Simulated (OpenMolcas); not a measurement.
# H2O+ (SMILES [OH2+]), step by step

Wanted: a single-point energy (UHF/3-21G), then a single-point energy (CASSCF(3,3)/3-21G), then the energy (CASPT2(3,3)/3-21G), then the energy (SC-NEVPT2(3,3)/3-21G), then a single-point energy (MRCI(3,3)/3-21G) of H2O+. 

Program for the calculation: OpenMolcas 26.06.

**Experimental background.**

Rovibronic levels of the Ã⁺ state were measured by PFI-ZEKE photoelectron spectroscopy on a supersonic beam of water in rare gas [1]. Relative to the ground level of the cation, and with linear-molecule bending labels, the term values include 12493.9 ± 1.1 cm⁻¹ for an N = 1 level of Π(060), 13408.8 ± 1.1 cm⁻¹ for the 0₀₀ level of Σ(070) and 14334.4 ± 1.1 cm⁻¹ for the 1₁₁ level of Π(080), F₁ component [1]. These three agree within 1 cm⁻¹ with earlier experimental values tabulated in the same paper [1]. A level at 9920.5 ± 1.1 cm⁻¹ is assigned tentatively to 1₀₁ of Σ(030), from the only line observed and by analogy with Σ(070) [1]. All four levels contain several quanta of bending, so none of them gives the separation of the two potential minima; the matching calculation is one of rovibronic levels with Renner–Teller coupling, not a difference of static energies.

The geometry was retrieved by laser-induced electron diffraction (FT-LIED) on isolated molecules in a 3.2 µm laser field [2]. At 3.4 V/Å, Gaussian fits to the Fourier spectrum give an O–H distance of 1.24 ± 0.08 Å and an H–H distance of 2.04 ± 0.08 Å, from which the H–O–H angle is 111 ± 7° [2]. At 2.5, 3.1 and 3.8 V/Å the O–H distances are 1.14, 1.21 and 1.35 Å, with angles of 115, 117 and 109° [2]. The retrieved bond length rises with field, though the steps between neighbouring fields are comparable with the uncertainty quoted at 3.4 V/Å; the angles differ by little more than the uncertainty quoted at 3.4 V/Å. These are structures of the field-dressed cation: the usual field-free bond length is about 1.0 Å, so a calculation without the field should give a distinctly shorter bond.

Sources

[1] "High-resolution photoelectron-spectroscopic investigation of the H$_2$O$^+$ cation in its ${\mathrm {\tilde A^+}}$ electronic state" (2017, arXiv:1705.00974)
[2] "Imaging an isolated water molecule using a single electron wave packet" (2019, arXiv:1906.06998)

The runs below aren't set against these values.

## 1. Starting point

The species is H2O+ (3 atoms), meant as a doublet with charge +1. SMILES: `[OH2+]`. The O1–H2 distance was set to 1.758 Å, away from the relaxed value. At this shape a bond of the SMILES string is far longer than usual.

Bond lengths: O1–H3 1.005 Å.

## 2. The energy at UHF/3-21G (run 1)

step1.inp

```
&GATEWAY
  BasLib = $CurrDir
  Coord
  3
  angstrom
  O       -0.818541      -0.195492      -0.464947
  H        0.490020       0.658280       0.340630
  H       -0.793101      -1.194602      -0.566187
  Basis = 3-21G
  Group = NoSym

&SEWARD

&SCF
  UHF
  Charge = 1
  Spin = 2
  Scramble = 0.25
  PrOrbitals = 1 1
```

The basis set 3-21G is read from a file made from the Basis Set Exchange's data (not shown).

Started as:

```bash
export MOLCAS_MEM=1860
pymolcas step1.inp > step1.log
```

Log, cut to the lines that bear on the results:

```text
--- Start Module: gateway ---
[...]
--- Stop Module: gateway /rc=_RC_ALL_IS_WELL_ ---
--- Start Module: seward ---
[...]
      Basis functions           13
--- Stop Module: seward /rc=_RC_ALL_IS_WELL_ ---
--- Start Module: scf ---
[...]
       Convergence after  37 Iterations
[...]
::    Total SCF energy                                -75.0997548135
[...]
      Total spin, S                                     0.6742240036
[...]
      Total electronic charge=    9.000000
      Total            charge=    1.000000
[...]
      Dipole Moment (debye):
      Origin of the operator (angstrom)=   -0.7439   -0.2036   -0.4255
                   X=  2.7199E+00               Y= -8.1271E-01               Z=  1.3766E+00           Total=  3.1549E+00
      Center of Charge (angstrom)
[...]
--- Stop Module: scf /rc=_RC_ALL_IS_WELL_ ---
[...]
```

Wall time 2.3 s (1 thread of Arm Neoverse V1, shared host); peak memory 0.37 GiB.

## 3. The energy at CASSCF(3,3)/3-21G (run 2)

step2.input

```
* H2O CASSCF
>>> EXPORT MOLCAS_PRINT=2

&GATEWAY
  BasLib=$CurrDir
  Coord
  3
  angstrom
  O       -0.818541      -0.195492      -0.464947
  H        0.490020       0.658280       0.340630
  H       -0.793101      -1.194602      -0.566187
  Basis=3-21G
  Group=NoSym

&SEWARD

&RASSCF
  FileOrb=$CurrDir/step1.UnaOrb
  Spin=2
  Nactel=3 0 0
  Inactive=3
  Ras2=3
  OrbListing=Nothing
```

The basis set 3-21G is read from a file made from the Basis Set Exchange's data (not shown).

Started as:

```bash
export MOLCAS_MEM=1860
pymolcas step2.input > step2.log
```

Log, cut to the lines that bear on the results:

```text
--- Start Module: gateway ---
[...]
--- Stop Module: gateway /rc=_RC_ALL_IS_WELL_ ---
--- Start Module: seward ---
[...]
      Basis functions           13
--- Stop Module: seward /rc=_RC_ALL_IS_WELL_ ---
--- Start Module: rasscf ---
[...]
      Number of active orbitals                  3
[...]
      Spin quantum number                      0.5
[...]
      Active orbitals                            3
[...]
      Number of CSFs                             8
[...]
      Number of root(s) required                 1
[...]
      Convergence after 13 iterations
[...]
      printout of CI-coefficients larger than  0.05 for root  1
      energy=     -75.125662
      conf/sym  111     Coeff  Weight
             1  2u0  -0.96597 0.93310
             4  udu  -0.11352 0.01289
             6  uud  -0.06554 0.00430
             8  0u2  -0.22298 0.04972
      Natural orbitals and occupation numbers for root  1
      sym 1:   1.883377   1.000000   0.116623
      ************************************************************************************************************************
      *                                                    Final results                                                     *
[...]
::    RASSCF root number  1 Total energy:    -75.12566193
[...]
      Total electronic charge=    9.000000
      Total            charge=    1.000000
[...]
      Dipole Moment (debye):
      Origin of the operator (angstrom)=   -0.7439   -0.2036   -0.4255
                   X=  2.7909E+00               Y= -7.7811E-01               Z=  1.4190E+00           Total=  3.2262E+00
      Center of Charge (angstrom)
[...]
--- Stop Module: rasscf /rc=_RC_ALL_IS_WELL_ ---
[...]
```

It took 2 s on 1 thread of Arm Neoverse V1, shared host; peak memory 0.37 GiB.

## 4. The energy at CASPT2(3,3)/3-21G (run 3)

step3.inp

```
&gateway
 baslib=$CurrDir
 coord
 3
 angstrom
 O       -0.818541      -0.195492      -0.464947
 H        0.490020       0.658280       0.340630
 H       -0.793101      -1.194602      -0.566187
 basis=3-21G
 group=NoSym

&seward

&rasscf
 fileorb=$CurrDir/step2.RasOrb
 spin=2
 nactel=3 0 0
 inactive=3
 ras2=3
 orblisting=Nothing

&caspt2
 imaginary=0.1
 frozen=1
```

The basis set 3-21G is read from a file made from the Basis Set Exchange's data (not shown).

Started as:

```bash
export MOLCAS_MEM=1860
pymolcas step3.inp > step3.log
```

Log, cut to the lines that bear on the results:

```text
--- Start Module: gateway ---
[...]
--- Stop Module: gateway /rc=_RC_ALL_IS_WELL_ ---
[...]
      Basis functions           13
[...]
--- Start Module: rasscf ---
[...]
      Number of active orbitals                  3
[...]
      Spin quantum number                      0.5
[...]
      Active orbitals                            3
[...]
      Number of CSFs                             8
[...]
      Number of root(s) required                 1
[...]
      Convergence after  4 iterations
[...]
      printout of CI-coefficients larger than  0.05 for root  1
      energy=     -75.125662
      conf/sym  111     Coeff  Weight
             1  2u0  -0.96597 0.93310
             4  udu  -0.11352 0.01289
             6  uud  -0.06554 0.00430
             8  0u2  -0.22298 0.04972
      Natural orbitals and occupation numbers for root  1
      sym 1:   1.883376   1.000000   0.116624
      ************************************************************************************************************************
      *                                                    Final results                                                     *
[...]
::    RASSCF root number  1 Total energy:    -75.12566193
[...]
      Total electronic charge=    9.000000
      Total            charge=    1.000000
[...]
      Dipole Moment (debye):
      Origin of the operator (angstrom)=   -0.7439   -0.2036   -0.4255
                   X=  2.7909E+00               Y= -7.7815E-01               Z=  1.4190E+00           Total=  3.2262E+00
      Center of Charge (angstrom)
[...]
--- Stop Module: rasscf /rc=_RC_ALL_IS_WELL_ ---
--- Start Module: caspt2 ---
[...]
 ###    WARNING: User changed nr of frozen orbitals.                         ###
 ###############################################################################
[...]
      E2 (Variational):          -0.0787642692
      Total energy:             -75.2044262020
[...]
      Reference weight:           0.98001
[...]
::    CASPT2 Root  1     Total energy:    -75.20442620
[...]
--- Stop Module: caspt2 /rc=_RC_ALL_IS_WELL_ ---
[...]
```

Run time: 1.8 s. Hardware: 1 thread of Arm Neoverse V1, shared host; peak memory 0.37 GiB.

## 5. The energy at SC-NEVPT2(3,3)/3-21G (run 4)

step4.inp

```
* H2O NEVPT2
>>> EXPORT MOLCAS_PRINT=2
&GATEWAY
BASLIB=$CurrDir
COORD
3
angstrom
O       -0.818541      -0.195492      -0.464947
H        0.490020       0.658280       0.340630
H       -0.793101      -1.194602      -0.566187
BASIS=3-21G
GROUP=NoSym
&SEWARD
&RASSCF
FILEORB=$CurrDir/step2.RasOrb
SPIN=2
NACTEL=3 0 0
INACTIVE=3
RAS2=3
ORBLISTING=Nothing
&CASPT2
SC-NEVPT2
FROZEN=1
```

The basis set 3-21G is read from a file made from the Basis Set Exchange's data (not shown).

Started as:

```bash
export MOLCAS_MEM=1860
pymolcas step4.inp > step4.log
```

Log, cut to the lines that bear on the results:

```text
--- Start Module: gateway ---
[...]
--- Stop Module: gateway /rc=_RC_ALL_IS_WELL_ ---
[...]
      Basis functions           13
[...]
--- Start Module: rasscf ---
[...]
      Number of active orbitals                  3
[...]
      Spin quantum number                      0.5
[...]
      Active orbitals                            3
[...]
      Number of CSFs                             8
[...]
      Number of root(s) required                 1
[...]
      Convergence after  4 iterations
[...]
      printout of CI-coefficients larger than  0.05 for root  1
      energy=     -75.125662
      conf/sym  111     Coeff  Weight
             1  2u0  -0.96597 0.93310
             4  udu  -0.11352 0.01289
             6  uud  -0.06554 0.00430
             8  0u2  -0.22298 0.04972
      Natural orbitals and occupation numbers for root  1
      sym 1:   1.883376   1.000000   0.116624
      ************************************************************************************************************************
      *                                                    Final results                                                     *
[...]
::    RASSCF root number  1 Total energy:    -75.12566193
[...]
      Total electronic charge=    9.000000
      Total            charge=    1.000000
[...]
      Dipole Moment (debye):
      Origin of the operator (angstrom)=   -0.7439   -0.2036   -0.4255
                   X=  2.7909E+00               Y= -7.7815E-01               Z=  1.4190E+00           Total=  3.2262E+00
      Center of Charge (angstrom)
[...]
--- Stop Module: rasscf /rc=_RC_ALL_IS_WELL_ ---
--- Start Module: caspt2 ---
[...]
 ###    WARNING: User changed nr of frozen orbitals.                         ###
 ###############################################################################
[...]
      E2 (Variational):          -0.0804712977
[...]
      E2 (Variational):          -0.0801222893
      Total energy:             -75.2057842221
[...]
      Reference weight:           0.97869
[...]
::    SC-NEVPT2 Root  1     Total energy:    -75.20578422
[...]
--- Stop Module: caspt2 /rc=_RC_ALL_IS_WELL_ ---
[...]
```

Run time: 1.8 s. Hardware: 1 thread of Arm Neoverse V1, shared host; peak memory 0.37 GiB.

## 6. The energy at MRCI(3,3)/3-21G (run 5)

step5.inp

```
&GATEWAY
 BasLib
 $CurrDir
 Coord
 3
 angstrom
 O       -0.818541      -0.195492      -0.464947
 H        0.490020       0.658280       0.340630
 H       -0.793101      -1.194602      -0.566187
 Basis
 3-21G
 Group
 NoSym

&SEWARD

&RASSCF
 FileOrb
 $CurrDir/step2.RasOrb
 Spin
 2
 Nactel
 3 0 0
 Inactive
 3
 Ras2
 3
 OrbListing
 Nothing

&MOTRA
 LumOrb
 Frozen
 1

&GUGA
 Electrons
 7
 Spin
 2
 Inactive
 2
 Active
 3
 CIAll
 1

&MRCI
 SDCI
```

The basis set 3-21G is read from a file made from the Basis Set Exchange's data (not shown).

Started as:

```bash
export MOLCAS_MEM=1860
pymolcas step5.inp > step5.log
```

Log, cut to the lines that bear on the results:

```text
--- Start Module: gateway ---
[...]
--- Stop Module: gateway /rc=_RC_ALL_IS_WELL_ ---
[...]
      Basis functions           13
[...]
      Number of active orbitals                  3
[...]
      Spin quantum number                      0.5
[...]
      Active orbitals                            3
[...]
      Number of CSFs                             8
[...]
      Number of root(s) required                 1
[...]
      Convergence after  4 iterations
[...]
      printout of CI-coefficients larger than  0.05 for root  1
      energy=     -75.125662
      conf/sym  111     Coeff  Weight
             1  2u0  -0.96597 0.93310
             4  udu  -0.11352 0.01289
             6  uud  -0.06554 0.00430
             8  0u2  -0.22298 0.04972
      Natural orbitals and occupation numbers for root  1
      sym 1:   1.883376   1.000000   0.116624
      ************************************************************************************************************************
      *                                                    Final results                                                     *
[...]
::    RASSCF root number  1 Total energy:    -75.12566193
[...]
      Dipole Moment (debye):
      Origin of the operator (angstrom)=   -0.7439   -0.2036   -0.4255
                   X=  2.7909E+00               Y= -7.7815E-01               Z=  1.4190E+00           Total=  3.2262E+00
      Center of Charge (angstrom)
[...]
      *** WARNING: Default frozen orbitals is overwritten by user input.
      *** Default values:   1
[...]
--- Start Module: guga ---
[...]
--- Stop Module: guga /rc=_RC_ALL_IS_WELL_ ---
--- Start Module: mrci ---
[...]
       (But an ACPF correction will be computed)
       USE THE DEFAULT ACPF G-VALUE GFAC=  0.28571428571428570
[...]
                      CI ENERGY:   -75.21180375
[...]
                ACPF CORRECTION:    -0.00169582
[...]
      Total electronic charge=    9.000000
      Total            charge=    1.000000
[...]
     ACPF CORRECTION:     -0.00169582
[...]
  CI State   1     Total energy:    -75.21180375     QDav:     -0.00239299     QACPF:     -0.00169582
[...]
--- Stop Module: mrci /rc=_RC_ALL_IS_WELL_ ---
[...]
```

It took 1.9 s on 1 thread of Arm Neoverse V1, shared host; peak memory 0.37 GiB.

## 7. What came out

| quantity | value |
| --- | --- |
| run 1, UHF/3-21G: total energy | -75.09975 Eh |
| run 1, UHF/3-21G: HOMO energy (highest over α and β) | -21.71 eV |
| run 1, UHF/3-21G: LUMO energy (lowest over α and β) | -8.62 eV |
| run 1, UHF/3-21G: ⟨S²⟩ | 1.129 |
| run 2, CASSCF(3,3)/3-21G: total energy | -75.12566 Eh |
| run 3, CASPT2(3,3)/3-21G: total energy | -75.20443 Eh |
| run 4, SC-NEVPT2(3,3)/3-21G: total energy | -75.20578 Eh |
| run 5, MRCI(3,3)/3-21G: total energy | -75.21180 Eh |

**Reading.** ⟨S²⟩ (run 1, UHF/3-21G) is 1.13 where a pure doublet has 0.75: the reference is spin-contaminated. Mulliken charges (run 1, UHF/3-21G) run from +0.01 on O1 to +0.55 on H3; they depend strongly on the basis. Mulliken charges (run 3, CASPT2(3,3)/3-21G) of the CASSCF density run from -0.00 on O1 to +0.56 on H3. Mulliken charges (run 4, SC-NEVPT2(3,3)/3-21G) of the CASSCF density run from -0.00 on O1 to +0.56 on H3; they depend strongly on the basis.
